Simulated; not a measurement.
Ta (bcc (W type)): measured values beside static-lattice DFT from the program (plane waves, PAW), each functional on its own relaxed cell.

Basis and source of the measured values:
- a, V: static lattice; 0 K; static lattice: zero-point anharmonic expansion removed; as given in Daniel Mejia-Rodriguez, S. B. Trickey, Physical review. B. (2018), arXiv:1807.09216
- B₀: static lattice; 0 K; corrected for temperature and zero-point phonon effects; as given in H. Levämäki, M. P. J. Punkkinen, K. Kokko et al., Physical Review B (2014), arXiv:1402.3671
- C11, C12, C44: 0 K or low temperature; 0 K; extrapolated to 0 K; zero-point effects included; as given in Rui Wang, Xiaoxiao Ma, Linfeng Zhang et al., Physical Review Materials (2022), arXiv:2209.12322

```csv
quantity,measured,LDA,PBEsol,r²SCAN
a (Å),3.299,3.253,3.281,3.305
V (Å³/atom),17.95,17.21,17.67,18.05
B₀ (GPa),198,219,210,202
C11 (GPa),266,303,286,275
C12 (GPa),158,176,168,166
C44 (GPa),87.4,70.5,74.7,74.4
```

Errors where the measurement is reduced to the static lattice: a: LDA -1.4 %, PBEsol -0.5 %, r²SCAN 0.2 %; V: LDA -4.1 %, PBEsol -1.6 %, r²SCAN 0.6 %; B₀: LDA 10.9 %, PBEsol 6.1 %, r²SCAN 2.1 %.

Where the basis is not the static lattice, differences also hold thermal and zero-point effects, which the calculations leave out.

All cells were relaxed under the symmetry of their starts (and spin orders); stability against distortions was not tested throughout. Named crystals with no word on spin ran without spin polarisation. Spin–orbit coupling is left out wherever it is not named.

Potentials: the earlier of the program's two PAW sets. The files were generated under PBE; for other functionals the program regenerates the frozen cores, and for LDA and PBEsol the local potential too.

The program is a plane-wave DFT code.
